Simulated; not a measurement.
# H5OPSi: a short trajectory

What does H5OPSi do in its first 10 fs with a Langevin thermostat, with the temperature set to 1500 K?

Program: an electronic-structure code, Gaussian basis. Level of theory: revPBE/def2-SVP with D3(BJ) with three-body dispersion. These are calculated values, not measurements.

### Step 1. The relaxed structure

The structure was relaxed beforehand with PBE0-D4 in a triple-zeta def2 set.

SMILES `[SiH3]OP`, 8 atoms, charge 0, spin multiplicity 1.

Atoms are counted from 1 here; the program's logs count them from 0.

Bond lengths: Si1–O2 1.650 Å, Si1–H4 1.486 Å, Si1–H5 1.481 Å, Si1–H6 1.486 Å, O2–P3 1.645 Å, P3–H7 1.424 Å, P3–H8 1.426 Å. Angles: O2–Si1–H4 110.4°, O2–Si1–H5 106.6°, O2–Si1–H6 110.3°, H4–Si1–H5 109.8°, H4–Si1–H6 109.2°, H5–Si1–H6 110.5°, Si1–O2–P3 128.7°, O2–P3–H7 98.0°, O2–P3–H8 98.9°, H7–P3–H8 91.9°.

Geometry (Å):

```tsv
atom	x (Å)	y (Å)	z (Å)
Si1	-0.7411	0.9215	-0.5185
O2	0.5082	-0.1128	-0.2173
P3	0.7071	-1.1434	1.0493
H4	-1.8735	0.1949	-1.1488
H5	-0.2246	1.9498	-1.4508
H6	-1.2071	1.5500	0.7449
H7	2.1236	-1.0487	1.1601
H8	0.7994	-2.3685	0.3252
```

### Step 2. Dynamics

Input file in.yaml:

```yaml
crystal:
  periodic: [false, false, false]
  atoms:
    - {symbol: Si, position_ang: [-0.741076, 0.921482, -0.518516]}
    - {symbol: O, position_ang: [0.508234, -0.112816, -0.217256]}
    - {symbol: P, position_ang: [0.707150, -1.143408, 1.049265]}
    - {symbol: H, position_ang: [-1.873473, 0.194858, -1.148770]}
    - {symbol: H, position_ang: [-0.224601, 1.949780, -1.450840]}
    - {symbol: H, position_ang: [-1.207065, 1.550045, 0.744921]}
    - {symbol: H, position_ang: [2.123630, -1.048667, 1.160062]}
    - {symbol: H, position_ang: [0.799402, -2.368472, 0.325234]}
basis:
  gaussian: {orbitals: def2-SVP}
hamiltonian: {xc: {name: revPBE}, dispersion: d3bjatm}
md: {timestep: 0.5 fs, n_steps: 20, ensemble: nvt_langevin, temperature: 1500, initial_velocities: maxwell_boltzmann, friction: 0.01, seed: 32}
```

On the command line:

```console
dft run in.yaml --threads 2 --pin off --events-out ev --progress --plain --max-ram 4352MiB
```

The log of the run:

```text
Functional definition: revPBE
  name "revPBE"
  cite "Zhang & Yang, Phys. Rev. Lett. 80, 890 (1998) doi:10.1103/PhysRevLett.80.890"
  cite "Perdew, Burke & Ernzerhof, Phys. Rev. Lett. 77, 3865 (1996) doi:10.1103/PhysRevLett.77.3865"
  parameter kappa = 1.245
  parameter beta = 0.06672455060314922
  exchange = pbe_x(kappa = kappa, mu = beta*pi^2/3)
  correlation = pbe_c(beta = beta)
836 factors; their error is unknown
mean field evaluation 1: about -19279.8625 eV, gradient 4.8e1 eV
mean field evaluation 2: about -19255.7876 eV, gradient 1.2e2 eV
mean field evaluation 4: about -19284.0605 eV, gradient 3.7e0 eV
mean field evaluation 8: about -19284.1089 eV, gradient 3.9e-2 eV
mean field evaluation 16: about -19284.0665 eV, gradient 4.5e-5 eV
mean field -19284.06648165 eV, -708.6763719908 hartree, gradient 4.5e-5 eV, S^2 0.000000; 0 other end points of the search recorded, 0 dependent functions left out
the calculation of the forces begins
reference -19284.06652181 eV, -708.6763734666 hartree; 21, 21 occupied and 54, 54 virtual orbitals, 836 factors
md step     0: t =     0.00 fs  T =  1312.5 K  F+E_penalty+E_count = -19284.43427963 eV  E_kin = 1.357230 eV  (24 SCF iters)
these checks for a lower state are left out or cut short: starts, cluster_reference, orbital_swaps, neighbouring_geometries, increment
836 factors; their error is unknown
mean field -19284.04335343 eV, -708.6755220446 hartree, gradient 1.0e-5 eV, S^2 0.000000; 0 other end points of the search recorded, 0 dependent functions left out
the calculation of the forces begins
reference -19284.04339354 eV, -708.6755235185 hartree; 21, 21 occupied and 54, 54 virtual orbitals, 836 factors
md step     1: t =     0.50 fs  T =  1331.9 K  F+E_penalty+E_count = -19284.41196097 eV  E_kin = 1.377341 eV  (27 SCF iters, 3 dispersion substeps)
these checks for a lower state are left out or cut short: starts, cluster_reference, orbital_swaps, neighbouring_geometries, increment
836 factors; their error is unknown
mean field -19283.99582739 eV, -708.6737754947 hartree, gradient 1.1e-5 eV, S^2 0.000000; 0 other end points of the search recorded, 0 dependent functions left out
the calculation of the forces begins
reference -19283.99586746 eV, -708.6737769672 hartree; 21, 21 occupied and 54, 54 virtual orbitals, 836 factors
md step     2: t =     1.00 fs  T =  1206.3 K  F+E_penalty+E_count = -19284.36519960 eV  E_kin = 1.247412 eV  (27 SCF iters, 3 dispersion substeps)
these checks for a lower state are left out or cut short: starts, cluster_reference, orbital_swaps, neighbouring_geometries, increment
836 factors; their error is unknown
mean field evaluation 32: about -19283.9768 eV, gradient 3.8e-3 eV
mean field -19283.93292980 eV, -708.6714640510 hartree, gradient 1.1e-5 eV, S^2 0.000000; 0 other end points of the search recorded, 0 dependent functions left out
the calculation of the forces begins
reference -19283.93296985 eV, -708.6714655229 hartree; 21, 21 occupied and 54, 54 virtual orbitals, 836 factors
md step     3: t =     1.50 fs  T =  1082.1 K  F+E_penalty+E_count = -19284.30291437 eV  E_kin = 1.118957 eV  (27 SCF iters, 3 dispersion substeps)
these checks for a lower state are left out or cut short: starts, cluster_reference, orbital_swaps, neighbouring_geometries, increment
836 factors; their error is unknown
mean field -19283.86944645 eV, -708.6691310809 hartree, gradient 1.1e-5 eV, S^2 0.000000; 0 other end points of the search recorded, 0 dependent functions left out
the calculation of the forces begins
reference -19283.86948650 eV, -708.6691325526 hartree; 21, 21 occupied and 54, 54 virtual orbitals, 836 factors
md step     4: t =     2.00 fs  T =  1022.9 K  F+E_penalty+E_count = -19284.23992777 eV  E_kin = 1.057733 eV  (27 SCF iters, 3 dispersion substeps)
these checks for a lower state are left out or cut short: starts, cluster_reference, orbital_swaps, neighbouring_geometries, increment
836 factors; their error is unknown
mean field -19283.81141633 eV, -708.6669985131 hartree, gradient 1.1e-5 eV, S^2 0.000000; 0 other end points of the search recorded, 0 dependent functions left out
the calculation of the forces begins
reference -19283.81145638 eV, -708.6669999851 hartree; 21, 21 occupied and 54, 54 virtual orbitals, 836 factors
md step     5: t =     2.50 fs  T =   985.3 K  F+E_penalty+E_count = -19284.18230924 eV  E_kin = 1.018923 eV  (27 SCF iters, 3 dispersion substeps)
these checks for a lower state are left out or cut short: starts, cluster_reference, orbital_swaps, neighbouring_geometries, increment
836 factors; their error is unknown
mean field -19283.76036612 eV, -708.6651224527 hartree, gradient 1.2e-5 eV, S^2 0.000000; 0 other end points of the search recorded, 0 dependent functions left out
the calculation of the forces begins
reference -19283.76040620 eV, -708.6651239255 hartree; 21, 21 occupied and 54, 54 virtual orbitals, 836 factors
md step     6: t =     3.00 fs  T =   960.0 K  F+E_penalty+E_count = -19284.13155037 eV  E_kin = 0.992675 eV  (27 SCF iters, 3 dispersion substeps)
these checks for a lower state are left out or cut short: starts, cluster_reference, orbital_swaps, neighbouring_geometries, increment
836 factors; their error is unknown
mean field evaluation 64: about -19283.7225 eV, gradient 1.2e-5 eV
mean field -19283.72245965 eV, -708.6637294158 hartree, gradient 1.2e-5 eV, S^2 0.000000; 0 other end points of the search recorded, 0 dependent functions left out
the calculation of the forces begins
reference -19283.72249977 eV, -708.6637308899 hartree; 21, 21 occupied and 54, 54 virtual orbitals, 836 factors
md step     7: t =     3.50 fs  T =   891.5 K  F+E_penalty+E_count = -19284.09386654 eV  E_kin = 0.921846 eV  (27 SCF iters, 3 dispersion substeps)
these checks for a lower state are left out or cut short: starts, cluster_reference, orbital_swaps, neighbouring_geometries, increment
836 factors; their error is unknown
mean field -19283.70207408 eV, -708.6629802599 hartree, gradient 1.2e-5 eV, S^2 0.000000; 0 other end points of the search recorded, 0 dependent functions left out
the calculation of the forces begins
reference -19283.70211424 eV, -708.6629817354 hartree; 21, 21 occupied and 54, 54 virtual orbitals, 836 factors
md step     8: t =     4.00 fs  T =   930.4 K  F+E_penalty+E_count = -19284.07363655 eV  E_kin = 0.962148 eV  (27 SCF iters, 3 dispersion substeps)
these checks for a lower state are left out or cut short: starts, cluster_reference, orbital_swaps, neighbouring_geometries, increment
836 factors; their error is unknown
mean field -19283.69252043 eV, -708.6626291696 hartree, gradient 1.2e-5 eV, S^2 0.000000; 0 other end points of the search recorded, 0 dependent functions left out
the calculation of the forces begins
reference -19283.69256063 eV, -708.6626306469 hartree; 21, 21 occupied and 54, 54 virtual orbitals, 836 factors
md step     9: t =     4.50 fs  T =   944.0 K  F+E_penalty+E_count = -19284.06415126 eV  E_kin = 0.976183 eV  (27 SCF iters, 3 dispersion substeps)
these checks for a lower state are left out or cut short: starts, cluster_reference, orbital_swaps, neighbouring_geometries, increment
836 factors; their error is unknown
mean field -19283.68544690 eV, -708.6623692222 hartree, gradient 1.3e-5 eV, S^2 0.000000; 0 other end points of the search recorded, 0 dependent functions left out
the calculation of the forces begins
reference -19283.68548717 eV, -708.6623707019 hartree; 21, 21 occupied and 54, 54 virtual orbitals, 836 factors
md step    10: t =     5.00 fs  T =   965.0 K  F+E_penalty+E_count = -19284.05706458 eV  E_kin = 0.997850 eV  (27 SCF iters, 3 dispersion substeps)
these checks for a lower state are left out or cut short: starts, cluster_reference, orbital_swaps, neighbouring_geometries, increment
836 factors; their error is unknown
mean field -19283.67952702 eV, -708.6621516704 hartree, gradient 1.3e-5 eV, S^2 0.000000; 0 other end points of the search recorded, 0 dependent functions left out
the calculation of the forces begins
reference -19283.67956736 eV, -708.6621531529 hartree; 21, 21 occupied and 54, 54 virtual orbitals, 836 factors
md step    11: t =     5.50 fs  T =   996.8 K  F+E_penalty+E_count = -19284.05099222 eV  E_kin = 1.030754 eV  (27 SCF iters, 3 dispersion substeps)
these checks for a lower state are left out or cut short: starts, cluster_reference, orbital_swaps, neighbouring_geometries, increment
836 factors; their error is unknown
mean field evaluation 96: about -19283.6677 eV, gradient 8.3e-2 eV
mean field -19283.66769581 eV, -708.6617168817 hartree, gradient 1.3e-5 eV, S^2 0.000000; 0 other end points of the search recorded, 0 dependent functions left out
the calculation of the forces begins
reference -19283.66773623 eV, -708.6617183671 hartree; 21, 21 occupied and 54, 54 virtual orbitals, 836 factors
md step    12: t =     6.00 fs  T =  1029.1 K  F+E_penalty+E_count = -19284.03890564 eV  E_kin = 1.064183 eV  (27 SCF iters, 3 dispersion substeps)
these checks for a lower state are left out or cut short: starts, cluster_reference, orbital_swaps, neighbouring_geometries, increment
836 factors; their error is unknown
mean field -19283.64334744 eV, -708.6608220956 hartree, gradient 1.3e-5 eV, S^2 0.000000; 0 other end points of the search recorded, 0 dependent functions left out
the calculation of the forces begins
reference -19283.64338793 eV, -708.6608235834 hartree; 21, 21 occupied and 54, 54 virtual orbitals, 836 factors
md step    13: t =     6.50 fs  T =  1054.2 K  F+E_penalty+E_count = -19284.01426288 eV  E_kin = 1.090093 eV  (27 SCF iters, 3 dispersion substeps)
these checks for a lower state are left out or cut short: starts, cluster_reference, orbital_swaps, neighbouring_geometries, increment
836 factors; their error is unknown
mean field -19283.60923950 eV, -708.6595686517 hartree, gradient 1.4e-5 eV, S^2 0.000000; 0 other end points of the search recorded, 0 dependent functions left out
the calculation of the forces begins
reference -19283.60928004 eV, -708.6595701416 hartree; 21, 21 occupied and 54, 54 virtual orbitals, 836 factors
md step    14: t =     7.00 fs  T =  1015.3 K  F+E_penalty+E_count = -19283.97985329 eV  E_kin = 1.049950 eV  (27 SCF iters, 3 dispersion substeps)
these checks for a lower state are left out or cut short: starts, cluster_reference, orbital_swaps, neighbouring_geometries, increment
836 factors; their error is unknown
mean field -19283.57259092 eV, -708.6582218415 hartree, gradient 1.4e-5 eV, S^2 0.000000; 0 other end points of the search recorded, 0 dependent functions left out
the calculation of the forces begins
reference -19283.57263150 eV, -708.6582233328 hartree; 21, 21 occupied and 54, 54 virtual orbitals, 836 factors
md step    15: t =     7.50 fs  T =   949.0 K  F+E_penalty+E_count = -19283.94291117 eV  E_kin = 0.981313 eV  (27 SCF iters, 3 dispersion substeps)
these checks for a lower state are left out or cut short: starts, cluster_reference, orbital_swaps, neighbouring_geometries, increment
836 factors; their error is unknown
mean field evaluation 128: about -19283.5335 eV, gradient 1.4e-5 eV
mean field -19283.53350465 eV, -708.6567854475 hartree, gradient 1.4e-5 eV, S^2 0.000000; 0 other end points of the search recorded, 0 dependent functions left out
the calculation of the forces begins
reference -19283.53354526 eV, -708.6567869397 hartree; 21, 21 occupied and 54, 54 virtual orbitals, 836 factors
md step    16: t =     8.00 fs  T =   855.0 K  F+E_penalty+E_count = -19283.90360409 eV  E_kin = 0.884135 eV  (27 SCF iters, 3 dispersion substeps)
these checks for a lower state are left out or cut short: starts, cluster_reference, orbital_swaps, neighbouring_geometries, increment
836 factors; their error is unknown
mean field -19283.49499667 eV, -708.6553703053 hartree, gradient 1.4e-5 eV, S^2 0.000000; 0 other end points of the search recorded, 0 dependent functions left out
the calculation of the forces begins
reference -19283.49503728 eV, -708.6553717975 hartree; 21, 21 occupied and 54, 54 virtual orbitals, 836 factors
836 factors; their error is unknown
mean field -19283.49499667 eV, -708.6553703053 hartree, gradient 1.4e-5 eV, S^2 0.000000; 1 other end points of the search recorded, 0 dependent functions left out
the calculation of the forces begins
reference -19283.49503728 eV, -708.6553717975 hartree; 21, 21 occupied and 54, 54 virtual orbitals, 836 factors
md step    17: t =     8.50 fs  T =   813.1 K  F+E_penalty+E_count = -19283.86497660 eV  E_kin = 0.840792 eV  (25 SCF iters, 3 dispersion substeps)
these checks for a lower state are left out or cut short: starts, cluster_reference, orbital_swaps, neighbouring_geometries, increment
836 factors; their error is unknown
mean field -19283.46318965 eV, -708.6542014190 hartree, gradient 1.4e-5 eV, S^2 0.000000; 0 other end points of the search recorded, 0 dependent functions left out
the calculation of the forces begins
reference -19283.46323024 eV, -708.6542029104 hartree; 21, 21 occupied and 54, 54 virtual orbitals, 836 factors
md step    18: t =     9.00 fs  T =   752.4 K  F+E_penalty+E_count = -19283.83316244 eV  E_kin = 0.778053 eV  (27 SCF iters, 3 dispersion substeps)
these checks for a lower state are left out or cut short: starts, cluster_reference, orbital_swaps, neighbouring_geometries, increment
836 factors; their error is unknown
mean field evaluation 160: about -19283.4867 eV, gradient 7.7e-1 eV
mean field -19283.44397852 eV, -708.6534954226 hartree, gradient 1.4e-5 eV, S^2 0.000000; 0 other end points of the search recorded, 0 dependent functions left out
the calculation of the forces begins
reference -19283.44401906 eV, -708.6534969126 hartree; 21, 21 occupied and 54, 54 virtual orbitals, 836 factors
md step    19: t =     9.50 fs  T =   733.2 K  F+E_penalty+E_count = -19283.81407002 eV  E_kin = 0.758223 eV  (27 SCF iters, 3 dispersion substeps)
these checks for a lower state are left out or cut short: starts, cluster_reference, orbital_swaps, neighbouring_geometries, increment
836 factors; their error is unknown
mean field -19283.44520135 eV, -708.6535403610 hartree, gradient 1.5e-5 eV, S^2 0.000000; 0 other end points of the search recorded, 0 dependent functions left out
the calculation of the forces begins
reference -19283.44524183 eV, -708.6535418486 hartree; 21, 21 occupied and 54, 54 virtual orbitals, 836 factors
836 factors; their error is unknown
mean field evaluation 192: about -19283.4452 eV, gradient 2.6e-5 eV
mean field -19283.44520135 eV, -708.6535403610 hartree, gradient 1.4e-5 eV, S^2 0.000000; 1 other end points of the search recorded, 0 dependent functions left out
the calculation of the forces begins
reference -19283.44524183 eV, -708.6535418486 hartree; 21, 21 occupied and 54, 54 virtual orbitals, 836 factors
md step    20: t =    10.00 fs  T =   812.4 K  F+E_penalty+E_count = -19283.81549780 eV  E_kin = 0.840131 eV  (26 SCF iters, 3 dispersion substeps)
Total energy: -19283.81553828 eV, -708.6671499922 hartree
Atom 0 at    -0.719270     0.844114    -0.510810 Å, force     0.199599     1.648824    -2.411747 eV/Å
Atom 1 at     0.581159    -0.194729    -0.282357 Å, force    -0.905930     0.650460    -0.856938 eV/Å
Atom 2 at     0.659505    -1.032742     1.128232 Å, force     2.242674    -2.229090     0.292328 eV/Å
Atom 3 at    -1.846840     0.300518    -1.372057 Å, force     0.269871    -0.184529     0.057272 eV/Å
Atom 4 at     0.093660     1.919224    -1.508229 Å, force    -1.296749    -0.802148     1.457183 eV/Å
Atom 5 at    -1.487235     1.236999     0.740607 Å, force     0.606539     0.197710    -0.005519 eV/Å
Atom 6 at     2.136842    -0.864158     1.127596 Å, force    -0.563290    -0.170533     0.787614 eV/Å
Atom 7 at     0.962908    -2.401456     0.502374 Å, force    -0.552714     0.889307     0.679807 eV/Å
Dipole moment:    -0.062151    -0.015433     0.158301 e Å
```

It took 17 s on 2 threads of AMD EPYC 7B13, shared host.

### Step 3. The trajectory

Step by step, with energies from the first frame:

```tsv
time (fs)	T (K)	potential (meV)	Si1–H5 (Å)
0.0	1312	0.0	1.481
0.5	1332	22.3	1.457
1.0	1206	69.1	1.434
1.5	1082	131.4	1.413
2.0	1023	194.4	1.398
2.5	985	252.0	1.390
3.0	960	302.7	1.385
3.5	891	340.4	1.387
4.0	930	360.6	1.394
4.5	944	370.1	1.408
5.0	965	377.2	1.428
5.5	997	383.3	1.454
6.0	1029	395.4	1.484
6.5	1054	420.0	1.516
7.0	1015	454.4	1.548
7.5	949	491.4	1.577
8.0	855	530.7	1.604
8.5	813	569.3	1.628
9.0	752	601.1	1.649
9.5	733	620.2	1.666
10.0	812	618.8	1.677
```

Positions (Å) and forces (eV/Å) at 10.0 fs:

```xyz
8

Si   -0.719    0.844   -0.511    0.200    1.649   -2.412
O     0.581   -0.195   -0.282   -0.906    0.650   -0.857
P     0.660   -1.033    1.128    2.243   -2.229    0.292
H    -1.847    0.301   -1.372    0.270   -0.185    0.057
H     0.094    1.919   -1.508   -1.297   -0.802    1.457
H    -1.487    1.237    0.741    0.607    0.198   -0.006
H     2.137   -0.864    1.128   -0.563   -0.171    0.788
H     0.963   -2.401    0.502   -0.553    0.889    0.680
```

### Step 4. Outcome

```
                         quantity                           value
                           length              20 steps of 0.5 fs
temperature, first and last frame                     1312, 812 K
         temperature, second half  mean 907 K, from 733 to 1054 K
           swing of the potential                         620 meV
                  range of Si1–H5                1.385 to 1.677 Å
```

**Reading.** From 1312 K at the start the temperature swings between 733 and 1332 K: with 8 atoms it has no steady value yet; starting near a minimum, about half of the kinetic energy flows into the potential. The first value differs from the one set because the log counts other degrees of freedom than the draw of velocities did. Si1–H5 swings most, by 0.29 Å; no bond breaks. A run of 10 fs gives no averages.
